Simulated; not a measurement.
Rock-salt RbF was calculated with PBE (PAW).

Run with plane-wave cutoff 520 eV, 10×10×10 k mesh, Fermi–Dirac smearing 0.01 eV, scalar-relativistic PAW data made under PBE.

The volume scan:

| V (Å³/atom) | E − E_lowest (meV/atom) | P (GPa) |
|---|---|---|
| 22.261 | 7.43 | 1.778 |
| 22.735 | 3.17 | 1.114 |
| 23.209 | 0.77 | 0.525 |
| 23.682 | 0.00 | 0.002 |
| 24.156 | 0.69 | -0.462 |
| 24.630 | 2.68 | -0.874 |
| 25.103 | 5.81 | -1.239 |

### Question
Estimate the bulk modulus from the pressures at 23.209 and 24.156 Å³/atom, and compare it with a fit to all energies.

### Answer
B = −V dP/dV. Between V = 23.209 and 24.156 Å³/atom, dP/dV = (-0.462 − (0.525))/(24.156 − 23.209) = -1.04 GPa per Å³/atom; at the midpoint 23.682 Å³/atom this gives B ≈ 24.7 GPa. The third-order Birch–Murnaghan fit gives V0 = 23.685 Å³/atom, B0 = 24.6 GPa, B′ = 4.9, which lies within 1 % of that estimate.

Measured, for comparison: bulk modulus 30.1 GPa (4 K, not corrected to a static lattice; as tabulated in Doll and Stoll (1998), arXiv:cond-mat/9801031). Computed less measured: bulk modulus -18 %.

The computed numbers hold no vibrational or temperature effects.

The result took about 21 core-seconds (a rough figure).

The program is an electronic-structure code.
